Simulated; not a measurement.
# AlCP (singlet): PBE, r2SCAN, PBE0, B3LYP, wB97M-V, B2PLYP, RPA-PBE over vertical spin and charge gaps, cc-pVTZ

Aim: run AlCP (singlet) with these functionals over vertical spin and charge gaps, and hold them against the top wave-function level at the same points.

Method: cc-pVTZ, all electrons in the functionals, frozen cores in the correlation of double hybrids and RPA; program: unnamed code, Gaussian basis.

Plan: PBE, r2SCAN, PBE0, B3LYP, wB97M-V, B2PLYP, RPA-PBE, at charge 0, singlet; charge 0, triplet; charge 1, doublet.

6 further runs of the same task are left out: 2 for a known fault of the program, 4 set aside as unsound or not needed.

## (1) The geometry

The geometry is a PBE0/def2-TZVP stationary point (not a proven minimum).

3 atoms, charge 0, spin multiplicity 1.

Atoms are counted from 1 here; the program's logs count them from 0.

Bond lengths: Al1–C3 1.984 Å, P2–C3 1.554 Å. Angles: Al1–C3–P2 180.0°.

No dispersion term is added; wB97M-V holds VV10 nonlocal correlation. B3LYP takes the VWN-RPA correlation.

The geometry shown and the zero of energy belong to the point charge 0, singlet. The yardstick, UCCSD(T), and other wave-function levels (R restricted, U unrestricted, valence and pair active spaces) come from earlier runs.

## (2) PBE, charge 0, singlet

in.yaml reads:

```yaml
crystal:
  periodic: [false, false, false]
  atoms:
    - {symbol: Al, position_ang: [0.000000, 0.000000, 1.840546]}
    - {symbol: P, position_ang: [0.000000, 0.000000, -1.697047]}
    - {symbol: C, position_ang: [0.000000, 0.000000, -0.143499]}
basis:
  gaussian: {orbitals: cc-pVTZ}
magnetization: {spin_polarized: true, initial_magnetization: 0}
hamiltonian: {xc: {name: PBE}}
output: {orbitals: {seedname: orbitals}}
```

Started as:

```
dft run in.yaml --threads 1 --pin off --events-out ev --progress --plain --max-ram 4096MiB --backend cpu
```

What it wrote:

```text
Functional definition: PBE
  name "PBE"
  cite "Perdew, Burke & Ernzerhof, Phys. Rev. Lett. 77, 3865 (1996) doi:10.1103/PhysRevLett.77.3865"
  parent pbe
  parameter kappa = 0.804
  parameter beta = 0.06672455060314922
  exchange = pbe_x(kappa = kappa, mu = beta*pi^2/3)
  correlation = pbe_c(beta = beta)
702 factors; their error is unknown
mean field evaluation 1: about -16896.2283 eV, gradient 5.7e1 eV
mean field evaluation 2: about -16804.1358 eV, gradient 9.6e1 eV
mean field evaluation 4: about -16909.9108 eV, gradient 1.8e1 eV
mean field evaluation 8: about -16912.1393 eV, gradient 9.8e-2 eV
mean field evaluation 16: about -16912.1222 eV, gradient 2.7e-5 eV
mean field -16912.12217325 eV, -621.5090264187 hartree, gradient 2.7e-5 eV, S^2 0.000000; 1 other end points of the search recorded, 0 dependent functions left out
reference -16912.12220189 eV, -621.5090274715 hartree; 17, 17 occupied and 81, 81 virtual orbitals, 702 factors
Total energy: -16912.12220189 eV, -621.5090274715 hartree
```

Run time: 1.7 s. Hardware: 1 thread of AMD EPYC 7R13, shared host.

From the report: ⟨S²⟩ of the determinant 0.000 (pure singlet: 0.00).

## (3) PBE, charge 0, triplet

Changes to in.yaml since step 2:

```diff
@@ -8,3 +8,3 @@
   gaussian: {orbitals: cc-pVTZ}
-magnetization: {spin_polarized: true, initial_magnetization: 0}
+magnetization: {spin_polarized: true, initial_magnetization: 2}
 hamiltonian: {xc: {name: PBE}}
```

Started as:

```
dft run in.yaml --threads 2 --pin off --events-out ev --progress --plain --max-ram 24576MiB --backend cuda --devices 0, --max-vram 18GiB
```

What it wrote:

```text
Functional definition: PBE
  name "PBE"
  cite "Perdew, Burke & Ernzerhof, Phys. Rev. Lett. 77, 3865 (1996) doi:10.1103/PhysRevLett.77.3865"
  parent pbe
  parameter kappa = 0.804
  parameter beta = 0.06672455060314922
  exchange = pbe_x(kappa = kappa, mu = beta*pi^2/3)
  correlation = pbe_c(beta = beta)
702 factors; their error is unknown
mean field evaluation 1: about -16890.9227 eV, gradient 5.8e1 eV
mean field evaluation 2: about -16734.5073 eV, gradient 1.1e2 eV
mean field evaluation 4: about -16872.4981 eV, gradient 5.9e1 eV
mean field evaluation 8: about -16910.2867 eV, gradient 1.8e-1 eV
mean field evaluation 16: about -16910.2700 eV, gradient 5.7e-4 eV
mean field evaluation 32: about -16906.0172 eV, gradient 1.4e1 eV
mean field evaluation 64: about -16906.0172 eV, gradient 1.4e1 eV
mean field -16910.26998162 eV, -621.4409596319 hartree, gradient 2.8e-5 eV, S^2 2.004981; 8 other end points of the search recorded, 0 dependent functions left out
reference -16910.27001369 eV, -621.4409608102 hartree; 18, 16 occupied and 80, 82 virtual orbitals, 702 factors
Total energy: -16910.27001369 eV, -621.4409608102 hartree
```

Wall time 15 s (1 × H100 (card shared with other runs) with 2 threads of AMD EPYC 7R13, shared host); peak host memory 0.77 GiB.

From the report: ⟨S²⟩ of the determinant 2.005 (pure triplet: 2.00).

From charge 0, singlet: +178.7 kJ/mol.

## (4) PBE, charge 1, doublet

Changes to in.yaml since step 3:

```diff
@@ -8,3 +8,4 @@
   gaussian: {orbitals: cc-pVTZ}
-magnetization: {spin_polarized: true, initial_magnetization: 2}
+total_charge: 1
+magnetization: {spin_polarized: true, initial_magnetization: 1}
 hamiltonian: {xc: {name: PBE}}
```

The command is unchanged.

What it wrote:

```text
Functional definition: PBE
  name "PBE"
  cite "Perdew, Burke & Ernzerhof, Phys. Rev. Lett. 77, 3865 (1996) doi:10.1103/PhysRevLett.77.3865"
  parent pbe
  parameter kappa = 0.804
  parameter beta = 0.06672455060314922
  exchange = pbe_x(kappa = kappa, mu = beta*pi^2/3)
  correlation = pbe_c(beta = beta)
702 factors; their error is unknown
mean field evaluation 1: about -16861.9901 eV, gradient 8.0e1 eV
mean field evaluation 2: about -16587.8719 eV, gradient 1.3e2 eV
mean field evaluation 4: about -16870.6471 eV, gradient 5.9e1 eV
mean field evaluation 8: about -16903.9564 eV, gradient 1.2e0 eV
mean field evaluation 16: about -16903.9497 eV, gradient 4.0e-4 eV
mean field evaluation 32: about -16901.8618 eV, gradient 8.7e-2 eV
mean field -16903.94973500 eV, -621.2086948526 hartree, gradient 7.8e-5 eV, S^2 0.754935; 5 other end points of the search recorded, 0 dependent functions left out
reference -16903.94977022 eV, -621.2086961468 hartree; 17, 16 occupied and 81, 82 virtual orbitals, 702 factors
Total energy: -16903.94977022 eV, -621.2086961468 hartree
```

Run time: 5.5 s. Hardware: 1 × H100 (card shared with other runs) with 2 threads of AMD EPYC 7R13, shared host; peak host memory 0.78 GiB.

From the report: ⟨S²⟩ of the determinant 0.755 (pure doublet: 0.75).

From charge 0, singlet: +788.5 kJ/mol.

## (5) r2SCAN, charge 0, singlet

Changes to in.yaml since step 4:

```diff
@@ -8,5 +8,3 @@
   gaussian: {orbitals: cc-pVTZ}
-total_charge: 1
-magnetization: {spin_polarized: true, initial_magnetization: 1}
-hamiltonian: {xc: {name: PBE}}
-output: {orbitals: {seedname: orbitals}}
+magnetization: {spin_polarized: true, initial_magnetization: 0}
+hamiltonian: {xc: {name: r2SCAN}}
```

Started as:

```
dft run in.yaml --threads 1 --pin off --events-out ev --progress --plain --max-ram 4096MiB --backend cpu
```

What it wrote:

```text
Functional definition: r2SCAN
  name "r2SCAN"
  cite "Furness, Kaplan, Ning, Perdew & Sun, J. Phys. Chem. Lett. 11, 8208 (2020) doi:10.1021/acs.jpclett.0c02405"
  cite "Furness, Kaplan, Ning, Perdew & Sun, J. Phys. Chem. Lett. 11, 9248 (2020) doi:10.1021/acs.jpclett.0c03077"
  parent r2scan
  parameter k0 = 0.174
  parameter k1 = 0.065
  parameter a1 = 4.9479
  exchange = r2scan_x(k0 = k0, k1 = k1, a1 = a1)
  correlation = r2scan_c
702 factors; their error is unknown
mean field evaluation 1: about -16906.4537 eV, gradient 5.0e1 eV
mean field evaluation 2: about -16848.3360 eV, gradient 8.9e1 eV
mean field evaluation 4: about -16917.4918 eV, gradient 1.6e1 eV
mean field evaluation 8: about -16919.1726 eV, gradient 9.5e-2 eV
mean field evaluation 16: about -16918.3532 eV, gradient 3.8e0 eV
mean field -16919.17259618 eV, -621.7681246826 hartree, gradient 2.0e-5 eV, S^2 0.000000; 2 other end points of the search recorded, 0 dependent functions left out
reference -16919.17260807 eV, -621.7681251197 hartree; 17, 17 occupied and 81, 81 virtual orbitals, 702 factors
Total energy: -16919.17260807 eV, -621.7681251197 hartree
```

Wall time 4.7 s (1 thread of AMD EPYC 7R13, shared host).

From the report: ⟨S²⟩ of the determinant 0.000 (pure singlet: 0.00).

## (6) r2SCAN, charge 0, triplet

Changes to in.yaml since step 5:

```diff
@@ -8,3 +8,3 @@
   gaussian: {orbitals: cc-pVTZ}
-magnetization: {spin_polarized: true, initial_magnetization: 0}
+magnetization: {spin_polarized: true, initial_magnetization: 2}
 hamiltonian: {xc: {name: r2SCAN}}
```

Started as:

```
dft run in.yaml --threads 2 --pin off --events-out ev --progress --plain --max-ram 24576MiB --backend cuda --devices 0, --max-vram 18GiB
```

What it wrote:

```text
Functional definition: r2SCAN
  name "r2SCAN"
  cite "Furness, Kaplan, Ning, Perdew & Sun, J. Phys. Chem. Lett. 11, 8208 (2020) doi:10.1021/acs.jpclett.0c02405"
  cite "Furness, Kaplan, Ning, Perdew & Sun, J. Phys. Chem. Lett. 11, 9248 (2020) doi:10.1021/acs.jpclett.0c03077"
  parent r2scan
  parameter k0 = 0.174
  parameter k1 = 0.065
  parameter a1 = 4.9479
  exchange = r2scan_x(k0 = k0, k1 = k1, a1 = a1)
  correlation = r2scan_c
702 factors; their error is unknown
mean field evaluation 1: about -16901.5137 eV, gradient 5.2e1 eV
mean field evaluation 2: about -16767.0790 eV, gradient 1.0e2 eV
mean field evaluation 4: about -16895.4453 eV, gradient 4.8e1 eV
mean field evaluation 8: about -16917.5080 eV, gradient 1.8e-1 eV
mean field evaluation 16: about -16917.4928 eV, gradient 1.7e-3 eV
mean field evaluation 32: about -16912.9446 eV, gradient 1.4e1 eV
mean field -16917.49283637 eV, -621.7063946481 hartree, gradient 7.1e-5 eV, S^2 2.010525; 4 other end points of the search recorded, 0 dependent functions left out
reference -16917.49284968 eV, -621.7063951371 hartree; 18, 16 occupied and 80, 82 virtual orbitals, 702 factors
Total energy: -16917.49284968 eV, -621.7063951371 hartree
```

It took 9.5 s on 1 × H100 (card shared with other runs) with 2 threads of AMD EPYC 7R13, shared host; peak host memory 0.79 GiB.

From the report: ⟨S²⟩ of the determinant 2.011 (pure triplet: 2.00).

From charge 0, singlet: +162.1 kJ/mol.

## (7) r2SCAN, charge 1, doublet

Changes to in.yaml since step 6:

```diff
@@ -8,3 +8,4 @@
   gaussian: {orbitals: cc-pVTZ}
-magnetization: {spin_polarized: true, initial_magnetization: 2}
+total_charge: 1
+magnetization: {spin_polarized: true, initial_magnetization: 1}
 hamiltonian: {xc: {name: r2SCAN}}
```

The command is unchanged.

What it wrote:

```text
Functional definition: r2SCAN
  name "r2SCAN"
  cite "Furness, Kaplan, Ning, Perdew & Sun, J. Phys. Chem. Lett. 11, 8208 (2020) doi:10.1021/acs.jpclett.0c02405"
  cite "Furness, Kaplan, Ning, Perdew & Sun, J. Phys. Chem. Lett. 11, 9248 (2020) doi:10.1021/acs.jpclett.0c03077"
  parent r2scan
  parameter k0 = 0.174
  parameter k1 = 0.065
  parameter a1 = 4.9479
  exchange = r2scan_x(k0 = k0, k1 = k1, a1 = a1)
  correlation = r2scan_c
702 factors; their error is unknown
mean field evaluation 1: about -16874.7945 eV, gradient 7.3e1 eV
mean field evaluation 2: about -16677.7062 eV, gradient 1.2e2 eV
mean field evaluation 4: about -16878.4793 eV, gradient 5.6e1 eV
mean field evaluation 8: about -16911.0679 eV, gradient 5.4e-1 eV
mean field evaluation 16: about -16911.0563 eV, gradient 7.2e-3 eV
mean field evaluation 32: about -16907.7400 eV, gradient 1.2e-1 eV
mean field -16911.05627796 eV, -621.4698554892 hartree, gradient 3.4e-5 eV, S^2 0.761029; 2 other end points of the search recorded, 0 dependent functions left out
reference -16911.05629235 eV, -621.4698560183 hartree; 17, 16 occupied and 81, 82 virtual orbitals, 702 factors
Total energy: -16911.05629235 eV, -621.4698560183 hartree
```

Wall time 3.3 s (1 × H100 (card shared with other runs) with 2 threads of AMD EPYC 7R13, shared host); peak host memory 0.79 GiB.

From the report: ⟨S²⟩ of the determinant 0.761 (pure doublet: 0.75).

From charge 0, singlet: +783.1 kJ/mol.

## (8) PBE0, charge 0, singlet

Changes to in.yaml since step 7:

```diff
@@ -8,4 +8,4 @@
   gaussian: {orbitals: cc-pVTZ}
-total_charge: 1
-magnetization: {spin_polarized: true, initial_magnetization: 1}
-hamiltonian: {xc: {name: r2SCAN}}
+magnetization: {spin_polarized: true, initial_magnetization: 0}
+hamiltonian: {xc: {name: PBE0}}
+output: {orbitals: {seedname: orbitals}}
```

Started as:

```
dft run in.yaml --threads 1 --pin off --events-out ev --progress --plain --max-ram 4096MiB --backend cpu
```

What it wrote:

```text
Functional definition: PBE0
  name "PBE0"
  cite "Adamo & Barone, J. Chem. Phys. 110, 6158 (1999) doi:10.1063/1.478522"
  cite "Perdew, Burke & Ernzerhof, Phys. Rev. Lett. 77, 3865 (1996) doi:10.1103/PhysRevLett.77.3865"
  parent pbe
  parameter a = 0.25
  parameter kappa = 0.804
  parameter beta = 0.06672455060314922
  exchange = (1 - a)*pbe_x(kappa = kappa, mu = beta*pi^2/3) + a*exact_x
  correlation = pbe_c(beta = beta)
742 factors; their error is unknown
mean field evaluation 1: about -16903.7809 eV, gradient 4.4e1 eV
mean field evaluation 2: about -16868.7660 eV, gradient 7.5e1 eV
mean field evaluation 4: about -16912.9504 eV, gradient 7.1e0 eV
mean field evaluation 8: about -16913.3676 eV, gradient 1.3e-1 eV
mean field evaluation 16: about -16912.3801 eV, gradient 3.9e0 eV
mean field -16913.36760335 eV, -621.5547951307 hartree, gradient 2.8e-5 eV, S^2 0.000000; 2 other end points of the search recorded, 0 dependent functions left out
reference -16913.36762457 eV, -621.5547959104 hartree; 17, 17 occupied and 81, 81 virtual orbitals, 742 factors
Total energy: -16913.36762457 eV, -621.5547959104 hartree
```

Run time: 2.6 s. Hardware: 1 thread of AMD EPYC 7R13, shared host.

From the report: ⟨S²⟩ of the determinant 0.000 (pure singlet: 0.00).

## (9) PBE0, charge 0, triplet

Changes to in.yaml since step 8:

```diff
@@ -8,3 +8,3 @@
   gaussian: {orbitals: cc-pVTZ}
-magnetization: {spin_polarized: true, initial_magnetization: 0}
+magnetization: {spin_polarized: true, initial_magnetization: 2}
 hamiltonian: {xc: {name: PBE0}}
```

Started as:

```
dft run in.yaml --threads 2 --pin off --events-out ev --progress --plain --max-ram 24576MiB --backend cuda --devices 0, --max-vram 18GiB
```

What it wrote:

```text
Functional definition: PBE0
  name "PBE0"
  cite "Adamo & Barone, J. Chem. Phys. 110, 6158 (1999) doi:10.1063/1.478522"
  cite "Perdew, Burke & Ernzerhof, Phys. Rev. Lett. 77, 3865 (1996) doi:10.1103/PhysRevLett.77.3865"
  parent pbe
  parameter a = 0.25
  parameter kappa = 0.804
  parameter beta = 0.06672455060314922
  exchange = (1 - a)*pbe_x(kappa = kappa, mu = beta*pi^2/3) + a*exact_x
  correlation = pbe_c(beta = beta)
742 factors; their error is unknown
mean field evaluation 1: about -16898.8911 eV, gradient 4.6e1 eV
mean field evaluation 2: about -16800.4693 eV, gradient 9.7e1 eV
mean field evaluation 4: about -16904.9617 eV, gradient 2.8e1 eV
mean field evaluation 8: about -16911.3585 eV, gradient 1.6e-1 eV
mean field evaluation 16: about -16911.4591 eV, gradient 2.3e-3 eV
mean field evaluation 32: about -16911.4586 eV, gradient 1.2e-1 eV
mean field -16911.45911545 eV, -621.4846594941 hartree, gradient 8.9e-5 eV, S^2 2.011311; 2 other end points of the search recorded, 0 dependent functions left out
reference -16911.45913963 eV, -621.4846603827 hartree; 18, 16 occupied and 80, 82 virtual orbitals, 742 factors
Total energy: -16911.45913963 eV, -621.4846603827 hartree
```

Wall time 7 s (1 × H100 (card shared with other runs) with 2 threads of AMD EPYC 7R13, shared host); peak host memory 0.79 GiB.

From the report: ⟨S²⟩ of the determinant 2.011 (pure triplet: 2.00).

From charge 0, singlet: +184.1 kJ/mol.

## (10) PBE0, charge 1, doublet

Changes to in.yaml since step 9:

```diff
@@ -8,3 +8,4 @@
   gaussian: {orbitals: cc-pVTZ}
-magnetization: {spin_polarized: true, initial_magnetization: 2}
+total_charge: 1
+magnetization: {spin_polarized: true, initial_magnetization: 1}
 hamiltonian: {xc: {name: PBE0}}
```

The command is unchanged.

What it wrote:

```text
Functional definition: PBE0
  name "PBE0"
  cite "Adamo & Barone, J. Chem. Phys. 110, 6158 (1999) doi:10.1063/1.478522"
  cite "Perdew, Burke & Ernzerhof, Phys. Rev. Lett. 77, 3865 (1996) doi:10.1103/PhysRevLett.77.3865"
  parent pbe
  parameter a = 0.25
  parameter kappa = 0.804
  parameter beta = 0.06672455060314922
  exchange = (1 - a)*pbe_x(kappa = kappa, mu = beta*pi^2/3) + a*exact_x
  correlation = pbe_c(beta = beta)
742 factors; their error is unknown
mean field evaluation 1: about -16884.2576 eV, gradient 6.4e1 eV
mean field evaluation 2: about -16818.6663 eV, gradient 8.9e1 eV
mean field evaluation 4: about -16902.7855 eV, gradient 1.8e1 eV
mean field evaluation 8: about -16905.0145 eV, gradient 6.5e-2 eV
mean field evaluation 16: about -16905.1144 eV, gradient 1.3e-3 eV
mean field -16905.11440507 eV, -621.2514956881 hartree, gradient 4.5e-5 eV, S^2 0.759541; 3 other end points of the search recorded, 0 dependent functions left out
reference -16905.11443190 eV, -621.2514966742 hartree; 17, 16 occupied and 81, 82 virtual orbitals, 742 factors
Total energy: -16905.11443190 eV, -621.2514966742 hartree
```

It took 5.5 s on 1 × H100 (card shared with other runs) with 2 threads of AMD EPYC 7R13, shared host; peak host memory 0.79 GiB.

From the report: ⟨S²⟩ of the determinant 0.760 (pure doublet: 0.75).

From charge 0, singlet: +796.3 kJ/mol.

## (11) B3LYP, charge 0, singlet

Changes to in.yaml since step 10:

```diff
@@ -8,5 +8,3 @@
   gaussian: {orbitals: cc-pVTZ}
-total_charge: 1
-magnetization: {spin_polarized: true, initial_magnetization: 1}
-hamiltonian: {xc: {name: PBE0}}
-output: {orbitals: {seedname: orbitals}}
+magnetization: {spin_polarized: true, initial_magnetization: 0}
+hamiltonian: {xc: {name: B3LYP}}
```

Started as:

```
dft run in.yaml --threads 1 --pin off --events-out ev --progress --plain --max-ram 4096MiB --backend cpu
```

What it wrote (excerpt; [...] marks lines left out):

```text
Functional definition: B3LYP
  name "B3LYP"
  cite "Stephens, Devlin, Chabalowski & Frisch, J. Phys. Chem. 98, 11623 (1994) doi:10.1021/j100096a001"
  cite "Becke, Phys. Rev. A 38, 3098 (1988) doi:10.1103/PhysRevA.38.3098"
  cite "Lee, Yang & Parr, Phys. Rev. B 37, 785 (1988) doi:10.1103/PhysRevB.37.785"
  cite "Vosko, Wilk & Nusair, Can. J. Phys. 58, 1200 (1980) doi:10.1139/p80-159"
[...]
717 factors; their error is unknown
[...]
mean field -16922.53859442 eV, -621.8918228361 hartree, gradient 2.3e-5 eV, S^2 0.000000; 1 other end points of the search recorded, 0 dependent functions left out
reference -16922.53878870 eV, -621.8918299759 hartree; 17, 17 occupied and 81, 81 virtual orbitals, 717 factors
Total energy: -16922.53878870 eV, -621.8918299759 hartree
```

It took 2.2 s on 1 thread of AMD EPYC 7R13, shared host.

From the report: ⟨S²⟩ of the determinant 0.000 (pure singlet: 0.00).

## (12) B3LYP, charge 0, triplet

Changes to in.yaml since step 11:

```diff
@@ -8,3 +8,3 @@
   gaussian: {orbitals: cc-pVTZ}
-magnetization: {spin_polarized: true, initial_magnetization: 0}
+magnetization: {spin_polarized: true, initial_magnetization: 2}
 hamiltonian: {xc: {name: B3LYP}}
```

Started as:

```
dft run in.yaml --threads 2 --pin off --events-out ev --progress --plain --max-ram 24576MiB --backend cuda --devices 0, --max-vram 18GiB
```

What it wrote (excerpt; [...] marks lines left out):

```text
Functional definition: B3LYP
  name "B3LYP"
  cite "Stephens, Devlin, Chabalowski & Frisch, J. Phys. Chem. 98, 11623 (1994) doi:10.1021/j100096a001"
  cite "Becke, Phys. Rev. A 38, 3098 (1988) doi:10.1103/PhysRevA.38.3098"
  cite "Lee, Yang & Parr, Phys. Rev. B 37, 785 (1988) doi:10.1103/PhysRevB.37.785"
  cite "Vosko, Wilk & Nusair, Can. J. Phys. 58, 1200 (1980) doi:10.1139/p80-159"
[...]
717 factors; their error is unknown
[...]
mean field -16920.41913907 eV, -621.8139342889 hartree, gradient 5.2e-5 eV, S^2 2.007908; 1 other end points of the search recorded, 0 dependent functions left out
reference -16920.41933631 eV, -621.8139415374 hartree; 18, 16 occupied and 80, 82 virtual orbitals, 717 factors
Total energy: -16920.41933631 eV, -621.8139415374 hartree
```

It took 4.8 s on 1 × H100 (card shared with other runs) with 2 threads of AMD EPYC 7R13, shared host; peak host memory 0.78 GiB.

From the report: ⟨S²⟩ of the determinant 2.008 (pure triplet: 2.00).

From charge 0, singlet: +204.5 kJ/mol.

## (13) B3LYP, charge 1, doublet

Changes to in.yaml since step 12:

```diff
@@ -8,3 +8,4 @@
   gaussian: {orbitals: cc-pVTZ}
-magnetization: {spin_polarized: true, initial_magnetization: 2}
+total_charge: 1
+magnetization: {spin_polarized: true, initial_magnetization: 1}
 hamiltonian: {xc: {name: B3LYP}}
```

Launched as before.

What it wrote (excerpt; [...] marks lines left out):

```text
Functional definition: B3LYP
  name "B3LYP"
  cite "Stephens, Devlin, Chabalowski & Frisch, J. Phys. Chem. 98, 11623 (1994) doi:10.1021/j100096a001"
  cite "Becke, Phys. Rev. A 38, 3098 (1988) doi:10.1103/PhysRevA.38.3098"
  cite "Lee, Yang & Parr, Phys. Rev. B 37, 785 (1988) doi:10.1103/PhysRevB.37.785"
  cite "Vosko, Wilk & Nusair, Can. J. Phys. 58, 1200 (1980) doi:10.1139/p80-159"
[...]
717 factors; their error is unknown
[...]
mean field -16914.20152613 eV, -621.5854412276 hartree, gradient 6.7e-5 eV, S^2 0.757060; 2 other end points of the search recorded, 0 dependent functions left out
reference -16914.20172989 eV, -621.5854487158 hartree; 17, 16 occupied and 81, 82 virtual orbitals, 717 factors
Total energy: -16914.20172989 eV, -621.5854487158 hartree
```

Wall time 7 s (1 × H100 (card shared with other runs) with 2 threads of AMD EPYC 7R13, shared host); peak host memory 0.79 GiB.

From the report: ⟨S²⟩ of the determinant 0.757 (pure doublet: 0.75).

From charge 0, singlet: +804.4 kJ/mol.

[end of part 1 of 2]
